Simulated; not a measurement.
Results of r²SCAN+rVV10 (PAW) for zinc-blende AlP.

Numerical settings: plane-wave cutoff 560 eV, 10×10×10 k mesh, Fermi–Dirac smearing 0.01 eV, scalar-relativistic PAW data made under PBE.

Computed points:

```json
[
 {"V (Å³/atom)": "19.220", "E − E_lowest (meV/atom)": "23.46"},
 {"V (Å³/atom)": "19.629", "E − E_lowest (meV/atom)": "10.07"},
 {"V (Å³/atom)": "20.038", "E − E_lowest (meV/atom)": "2.44"},
 {"V (Å³/atom)": "20.447", "E − E_lowest (meV/atom)": "0.00"},
 {"V (Å³/atom)": "20.856", "E − E_lowest (meV/atom)": "2.26"},
 {"V (Å³/atom)": "21.265", "E − E_lowest (meV/atom)": "8.77"},
 {"V (Å³/atom)": "21.674", "E − E_lowest (meV/atom)": "19.11"}
]
```

Task: What bulk modulus B0 and pressure derivative B′ does a third-order Birch–Murnaghan fit give?

Result: V0 = 20.448 Å³/atom, B0 = 91.9 GPa, B′ = 4.1 (fit to the energies at full precision).

Measured, for comparison: equilibrium volume per atom 20.25 Å³/atom (static lattice: zero-point anharmonic expansion removed; as tabulated in Mejia-Rodriguez and Trickey (2018), arXiv:1807.09216). Computed (rounded) less measured: equilibrium volume per atom +1.0 %.

The computed numbers hold no vibrational or temperature effects.
